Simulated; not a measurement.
**Question.** C (graphite, P6_3/mmc) is relaxed with the unnamed program at the PBEsol level (PAW). What lattice parameters of the conventional cell result?

**Answer.** a = 2.459 Å, c = 7.316 Å.

**Question.** Is it a metal or does it have a gap at this level?

**Answer.** No gap at this level.

Measured, for comparison: c (Å) 6.670 [0 K or low temperature; as given in Kristian Berland, Øyvind Borck, Per Hyldgaard, Computer Physics Communications (2010), arXiv:1007.3305] against 7.316. The calculation is for a static lattice.

The cell was relaxed with PBEsol under the symmetry of its start. A crystal of weakly bound layers computed without a dispersion correction: the cell and the soft elastic constants depend strongly on that.

Potentials: the later of the program's two PAW sets.
